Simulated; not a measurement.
Problem. InAs (zinc blende, F-43m) is relaxed with DFT-r²SCAN with PAW potentials. What lattice parameters of the conventional cell result?

Solution. a = 6.108 Å.

Problem. Is it a metal or does it have a gap at this level?

Solution. A gap of 0.08 eV, direct.

Measured, for comparison: gap (eV) 0.44 [E0, Γ; static lattice; as given in arXiv:2302.06325] against 0.08; a (Å) 6.047 [static lattice; 0 K; as given in Daniel Mejia-Rodriguez, S. B. Trickey, Physical review. B. (2018), arXiv:1807.09216] against 6.108. The calculation is for a static lattice.

Symmetry was held in the r²SCAN relaxation; phonons on a q-mesh show no instability. Scalar-relativistic: spin–orbit coupling is off unless named, which matters more the heavier the elements.

Potentials: the later of the program's two PAW sets.
